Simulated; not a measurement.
# Al₂H₂+ (doublet): correlated methods under varied settings

What do other methods and options give for Al₂H₂+ (doublet) at this geometry, and how long do they take?

Method: the settings change from run to run; program: unnamed code, Gaussian basis.

22 further runs of the same task are left out: 7 that didn't finish, 15 set aside as unsound or not needed.

### 1 The system

The geometry is a PBE0/def2-TZVP stationary point (not a proven minimum) of the parent state, kept for this charge and spin.

4 atoms, charge 1, spin multiplicity 2.

Atoms are counted from 1 here; the program's logs count them from 0.

Bond lengths: Al1–Al2 2.300 Å, Al1–H3 1.575 Å, Al2–H4 1.575 Å. Angles: Al2–Al1–H3 180.0°, Al1–Al2–H4 180.0°.

### 2 CISD/6-31G

Input file in.yaml:

```yaml
crystal:
  periodic: [false, false, false]
  atoms:
    - {symbol: Al, position_ang: [0.000000, 0.000000, 1.150006]}
    - {symbol: Al, position_ang: [0.000000, 0.000000, -1.150006]}
    - {symbol: H, position_ang: [0.000000, 0.000000, 2.724549]}
    - {symbol: H, position_ang: [0.000000, 0.000000, -2.724549]}
basis:
  gaussian: {orbitals: 6-31G}
total_charge: 1
magnetization: {spin_polarized: false, initial_magnetization: 1}
correlation: {active_space: {ras: {orbitals: [3, 1, 16], electrons: 7, max_holes: 2, max_particles: 2}, fixed_orbitals: true}}
accuracy: high
```

Launch:

```bash
$ dft run in.yaml --threads 1 --pin off --events-out ev --progress --plain --max-ram 2393MiB
```

Output:

```text
Functional definition: HF
  name "HF"
  cite "Fock, Z. Phys. 61, 126 (1930) doi:10.1007/BF01340294"
  parent pbe
  exchange = exact_x
  correlation = 0
620 factors; integrals over basis functions are off by at most 3.5e-9 eV
mean field evaluation 1: about -13186.7560 eV, gradient 7.9e0 eV
mean field evaluation 2: about -13186.7654 eV, gradient 7.9e0 eV
mean field evaluation 4: about -13187.2959 eV, gradient 2.8e-1 eV
mean field evaluation 8: about -13187.2962 eV, gradient 6.4e-4 eV
mean field evaluation 16: about -13187.2962 eV, gradient 1.7e-4 eV
mean field -13187.29622195 eV, -484.6241974864 hartree, gradient 6.5e-8 eV, S^2 0.750000; 2 other end points of the search recorded, 0 dependent functions left out
reference -13187.29622195 eV, -484.6241974864 hartree; 14, 13 occupied and 16, 17 virtual orbitals, 620 factors
state -13189.19563925 eV, -484.6939997847 hartree
Total energy: -13189.19563925 eV, -484.6939997847 hartree
```

It took 0.87 s on 1 thread of Arm Neoverse V1, shared host.

From the report: 1,159 determinants.

### 3 BCCD on ROHF/6-31G*

in.yaml: that of step 2 with these lines changed.

```diff
@@ -8,6 +8,5 @@
 basis:
-  gaussian: {orbitals: 6-31G}
+  gaussian: {orbitals: "6-31G*"}
 total_charge: 1
 magnetization: {spin_polarized: false, initial_magnetization: 1}
-correlation: {active_space: {ras: {orbitals: [3, 1, 16], electrons: 7, max_holes: 2, max_particles: 2}, fixed_orbitals: true}}
-accuracy: high
+correlation: {method: bccd, electrons: outside_noble_gas, diis_vectors: 1}
```

Same command.

Output (excerpt; [...] marks lines left out):

```text
Functional definition: HF
  name "HF"
  cite "Fock, Z. Phys. 61, 126 (1930) doi:10.1007/BF01340294"
  parent pbe
[...]
394 factors; integrals over basis functions are off by at most 1.0e-3 eV
[...]
mean field -13188.10992340 eV, -484.6541004631 hartree, gradient 1.5e-6 eV, S^2 0.750000; 3 other end points of the search recorded, 0 dependent functions left out
determinant -13188.10992340 eV, -484.6541004631 hartree, with singles and doubles -13190.89202511 eV, -484.7563408151 hartree
determinant -13185.63732014 eV, -484.5632339693 hartree, with singles and doubles -13188.76432289 eV, -484.6781492008 hartree
10 core orbitals not correlated: weight in the atoms' cores, before any rotation towards them, 1.000 or more for the frozen orbitals, at most 0.000 for the correlated occupied ones
reference -13188.10992340 eV, -484.6541004631 hartree; 4, 3 occupied and 28, 29 virtual orbitals, 394 factors
second order -2.02742725 eV of doubles, -0.02581820 eV of singles
cycle   1  -2.78233714 eV  change   -2.4e-4 eV  update   4.3e-3
[...]
cycle   9  -2.78037075 eV  change   -1.3e-6 eV  update   5.6e-6
Total energy: -13190.89029415 eV, -484.7562772035 hartree
```

It took 1.1 s on 1 thread of Arm Neoverse V1, shared host.

From the report: correlation -2.7804 eV; largest double amplitude 0.06.

### 4 MRCISD+Q(1,4)/STO-3G

in.yaml: that of step 3 with these lines changed.

```diff
@@ -8,5 +8,6 @@
 basis:
-  gaussian: {orbitals: "6-31G*"}
+  gaussian: {orbitals: STO-3G}
 total_charge: 1
 magnetization: {spin_polarized: false, initial_magnetization: 1}
-correlation: {method: bccd, electrons: outside_noble_gas, diis_vectors: 1}
+correlation: {method: fic_mrcisd_q, electrons: outside_noble_gas, active_space: {window: {electrons: 1, orbitals: 4}, states: [{multiplicity: 2, weights: [1, 1, 1]}]}}
+scf: {lower_state_search: off}
```

Same command.

Output (excerpt; [...] marks lines left out):

```text
Functional definition: HF
  name "HF"
  cite "Fock, Z. Phys. 61, 126 (1930) doi:10.1007/BF01340294"
  parent pbe
[...]
321 factors; integrals over basis functions are off by at most 2.6e-8 eV
[...]
mean field -13031.28896054 eV, -478.8910363751 hartree, gradient 1.4e-6 eV, S^2 0.750000; 0 other end points of the search recorded, 0 dependent functions left out
reference -13031.28896054 eV, -478.8910363751 hartree; 14, 13 occupied and 6, 7 virtual orbitals, 321 factors
state -13032.09289834 eV, -478.9205805442 hartree
state -13032.09289834 eV, -478.9205805442 hartree
state -13031.25800051 eV, -478.8898986150 hartree
contracted CI cycle   1: correlation 0.00000000 eV, 0.0000000000 hartree, residual 7.89e0 eV
contracted CI cycle   2: correlation -2.00244004 eV, -0.0735883141 hartree, residual 1.80e0 eV
contracted CI cycle   3: correlation -2.12669772 eV, -0.0781546997 hartree, residual 4.54e-1 eV
[...]
contracted CI cycle   3: correlation -2.05468777 eV, -0.0755083830 hartree, residual 5.64e-1 eV
contracted CI cycle   4: correlation -2.06563437 eV, -0.0759106631 hartree, residual 1.87e-1 eV
contracted CI cycle   5: correlation -2.06655769 eV, -0.0759445944 hartree, residual 5.53e-2 eV
contracted CI cycle   6: correlation -2.06664373 eV, -0.0759477563 hartree, residual 1.59e-2 eV
contracted CI cycle   7: correlation -2.06665165 eV, -0.0759480472 hartree, residual 4.49e-3 eV
contracted CI cycle   8: correlation -2.06665226 eV, -0.0759480697 hartree, residual 1.46e-3 eV
contracted CI cycle   9: correlation -2.06665232 eV, -0.0759480719 hartree, residual 4.79e-4 eV
state -13031.25800051 eV, -478.8898986150 hartree; corrected -13033.53237783 eV, -478.9734804397 hartree
WARN: 1 active orbitals are nearly empty or full. The corrections depend on them more than the energy does, and are more stable in an active space without them
Total energy: -13034.11758701 eV, -478.9949864803 hartree
Checks for a lower state left out: stability, starts, cluster_reference, orbital_swaps, neighbouring_geometries, increment
```

Wall time 0.51 s (1 thread of Arm Neoverse V1, shared host).

From the report: 1 determinant; active occupations (of the averaged states) 0.33, 0.33, 0.33, 0.00. The report marks this result as in doubt.

### 5 NEVPT2(5,3)/cc-pVDZ

Input file in.yaml:

```yaml
crystal:
  periodic: [false, false, false]
  atoms:
    - {symbol: Al, position_ang: [0.000000, 0.000000, 1.150006]}
    - {symbol: Al, position_ang: [0.000000, 0.000000, -1.150006]}
    - {symbol: H, position_ang: [0.000000, 0.000000, 2.724549]}
    - {symbol: H, position_ang: [0.000000, 0.000000, -2.724549]}
basis:
  gaussian: {orbitals: cc-pVDZ}
total_charge: 1
magnetization: {spin_polarized: false, initial_magnetization: 1}
correlation: {method: sc_nevpt2, electrons: valence, active_space: {window: {electrons: 5, orbitals: 3}}}
scf: {lower_state_search: full}
```

Launched as before.

Output (excerpt; [...] marks lines left out):

```text
Functional definition: HF
  name "HF"
  cite "Fock, Z. Phys. 61, 126 (1930) doi:10.1007/BF01340294"
  parent pbe
[...]
448 factors; integrals over basis functions are off by at most 1.0e-3 eV
[...]
mean field -13189.01968435 eV, -484.6875335613 hartree, gradient 2.2e-6 eV, S^2 0.750000; 8 other end points of the search recorded, 0 dependent functions left out
reference -13189.01968435 eV, -484.6875335613 hartree; 14, 13 occupied and 32, 33 virtual orbitals, 448 factors
state -13189.01968435 eV, -484.6875335613 hartree
state -13189.01968435 eV, -484.6875335613 hartree; corrected -13191.23813184 eV, -484.7690600026 hartree
WARN: 2 active orbitals are nearly empty or full. The corrections depend on them more than the energy does, and are more stable in an active space without them
Total energy: -13191.23813184 eV, -484.7690600026 hartree
```

It took 1.7 s on 1 thread of Arm Neoverse V1, shared host.

From the report: 1 determinant; active occupations 2.00, 2.00, 1.00. The report marks this result as in doubt.

### 6 NEVPT2(1,2)/cc-pVDZ

in.yaml: that of step 5 with these lines changed.

```diff
@@ -11,3 +11,3 @@
 magnetization: {spin_polarized: false, initial_magnetization: 1}
-correlation: {method: sc_nevpt2, electrons: valence, active_space: {window: {electrons: 5, orbitals: 3}}}
-scf: {lower_state_search: full}
+correlation: {method: sc_nevpt2, electrons: valence, active_space: {window: {electrons: 1, orbitals: 2}}}
+accuracy: high
```

Launched as before.

Output (excerpt; [...] marks lines left out):

```text
Functional definition: HF
  name "HF"
  cite "Fock, Z. Phys. 61, 126 (1930) doi:10.1007/BF01340294"
  parent pbe
[...]
897 factors; integrals over basis functions are off by at most 3.7e-9 eV
[...]
mean field -13189.01971005 eV, -484.6875345055 hartree, gradient 9.1e-8 eV, S^2 0.750000; 2 other end points of the search recorded, 0 dependent functions left out
reference -13189.01971005 eV, -484.6875345055 hartree; 14, 13 occupied and 32, 33 virtual orbitals, 897 factors
state -13189.01971005 eV, -484.6875345055 hartree
state -13189.01971005 eV, -484.6875345055 hartree; corrected -13191.43990361 eV, -484.7764749787 hartree
WARN: 1 active orbitals are nearly empty or full. The corrections depend on them more than the energy does, and are more stable in an active space without them
Total energy: -13191.43990361 eV, -484.7764749787 hartree
```

Run time: 1.6 s. Hardware: 1 thread of Arm Neoverse V1, shared host.

From the report: 1 determinant; active occupations 1.00, 0.00. The report marks this result as in doubt.

### 7 NEVPT2(5,8)/6-31G*

in.yaml: that of step 6 with these lines changed.

```diff
@@ -8,6 +8,5 @@
 basis:
-  gaussian: {orbitals: cc-pVDZ}
+  gaussian: {orbitals: "6-31G*"}
 total_charge: 1
 magnetization: {spin_polarized: false, initial_magnetization: 1}
-correlation: {method: sc_nevpt2, electrons: valence, active_space: {window: {electrons: 1, orbitals: 2}}}
-accuracy: high
+correlation: {method: sc_nevpt2, electrons: outside_noble_gas, active_space: {window: {electrons: 5, orbitals: 8}, states: [{multiplicity: 2, weights: [1, 0.5]}]}}
```

The command is unchanged.

Output (excerpt; [...] marks lines left out):

```text
Functional definition: HF
  name "HF"
  cite "Fock, Z. Phys. 61, 126 (1930) doi:10.1007/BF01340294"
  parent pbe
[...]
685 factors; integrals over basis functions are off by at most 1.4e-7 eV
[...]
mean field -13188.10993013 eV, -484.6541007104 hartree, gradient 2.0e-6 eV, S^2 0.750000; 2 other end points of the search recorded, 0 dependent functions left out
reference -13188.10993013 eV, -484.6541007104 hartree; 14, 13 occupied and 28, 29 virtual orbitals, 685 factors
state -13189.15719547 eV, -484.6925870015 hartree
state -13189.15596626 eV, -484.6925418290 hartree
state -13189.15719547 eV, -484.6925870015 hartree; corrected -13190.38455178 eV, -484.7376915140 hartree
state -13189.15596626 eV, -484.6925418290 hartree; corrected -13190.38483140 eV, -484.7377017900 hartree
state -13189.16173318 eV, -484.6927537593 hartree
state -13189.12914888 eV, -484.6915563083 hartree
state -13189.16173318 eV, -484.6927537593 hartree; corrected -13190.37826778 eV, -484.7374605815 hartree
state -13189.12914888 eV, -484.6915563083 hartree; corrected -13190.37516926 eV, -484.7373467128 hartree
state -13189.15719547 eV, -484.6925870015 hartree; corrected -13190.38455178 eV, -484.7376915140 hartree
state -13189.15596626 eV, -484.6925418290 hartree; corrected -13190.38483140 eV, -484.7377017900 hartree
Total energy: -13190.38464498 eV, -484.7376949393 hartree
```

It took 24 s on 1 thread of Arm Neoverse V1, shared host.

From the report: 402 determinants; active occupations (of the averaged states) 1.97, 1.96, 0.67, 0.33, 0.03, 0.02, 0.00, 0.00.

### 8 All runs side by side

 † marks a result that the program doubts.

```csv
level,correlated,functions,energy (eV),time
CISD/6-31G,outside noble gas,30,-13189.1956,0.87 s
BCCD on ROHF/6-31G*,outside noble gas,42,-13190.8903,1.1 s
"MRCISD+Q(1,4)/STO-3G (mean of several states) †",outside noble gas,20,-13034.1176,0.51 s
"NEVPT2(5,3)/cc-pVDZ †",valence,46,-13191.2381,1.7 s
"NEVPT2(1,2)/cc-pVDZ †",valence,46,-13191.4399,1.6 s
"NEVPT2(5,8)/6-31G* (mean of several states)",outside noble gas,42,-13190.3846,24 s
```

### 9 Results

| quantity | value |
| --- | --- |
| runs | 6 |
| quickest | MRCISD+Q(1,4)/STO-3G (mean of several states) †, 0.51 s |
| slowest | NEVPT2(5,8)/6-31G* (mean of several states), 24 s |

Total energies in different bases, with other cores or another treatment of relativity can't be set against each other. NEVPT2(5,8)/6-31G* (mean of several states) took 46 times as long as MRCISD+Q(1,4)/STO-3G (mean of several states) †; the jobs differ in more than the method.
